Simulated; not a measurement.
According to DFT-r²SCAN+D4 with PAW potentials, C in the diamond structure (Fd-3m) relaxes to a = 3.555 Å. C has 4 nearest neighbours from 1.54 Å (tetrahedral).

The Kohn–Sham gap is 4.37 eV (indirect). The valence maximum lies at Γ and the conduction minimum on the Γ–X line, 72 % of the way from Γ (6 equivalent valleys).

Measured, for comparison: gap (eV) 5.48 [0 K or low temperature; as given in arXiv:1206.3780] against 4.37; a (Å) 3.553 [static lattice; 0 K; as given in Daniel Mejia-Rodriguez, S. B. Trickey, Physical review. B. (2018), arXiv:1807.09216] against 3.555. The calculation is for a static lattice.

The r²SCAN+D4 relaxation kept the symmetry of its start.

Potentials: the later of the program's two PAW sets.
